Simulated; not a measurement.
MgS (rock salt): measured values beside static-lattice DFT from the program (plane waves, PAW), each functional on its own relaxed cell.

Basis and source of the measured values:
- a, V, B₀: static lattice; 0 K; corrected for zero-point motion; as given in Tamar Goldzak, Xiao Wang, Hong-Zhou Ye et al., The Journal of Chemical Physics (2022), arXiv:2208.04865
- ω_TO: temperature not stated; as given in Artem Chmeruk, Maribel Núñez-Valdez, Applied Physics A (2023), arXiv:2212.11645
- ΔH_f: room temperature; 298 K; as given in Yubo Zhang, Daniil A. Kitchaev, Julia Yang et al., npj Computational Materials (2018), doi:10.1038/s41524-018-0065-z

```tsv
quantity	measured	PBE	PBEsol	r²SCAN
a (Å)	5.188	(withheld)	5.182	5.205
V (Å³/atom)	17.45	(withheld)	17.39	17.63
B₀ (GPa)	81.0	(withheld)	78.1	79.8
ω_TO (cm⁻¹)	240	–	243	–
ΔH_f (eV/atom)	-1.79	(withheld)	-1.49	-1.67
```

Question: Complete the blanks.

Answer: 
- a (Å), PBE: 5.230
- V (Å³/atom), PBE: 17.88
- B₀ (GPa), PBE: 73.9
- ΔH_f (eV/atom), PBE: -1.44

Errors where the measurement is reduced to the static lattice: a: PBE 0.8 %, PBEsol -0.1 %, r²SCAN 0.3 %; V: PBE 2.4 %, PBEsol -0.4 %, r²SCAN 1.0 %; B₀: PBE -8.8 %, PBEsol -3.6 %, r²SCAN -1.5 %.

Where the basis is not the static lattice, differences also hold thermal and zero-point effects, which the calculations leave out.

All cells were relaxed under the symmetry of their starts (and spin orders); stability against distortions was not tested throughout.

Potentials: the earlier of the program's two PAW sets. The files were generated under PBE; for other functionals the program regenerates the frozen cores, and for LDA and PBEsol the local potential too.

The program is a plane-wave DFT code.

Formation energies count from the lowest solids of the elements computed at the same level, not from gases.
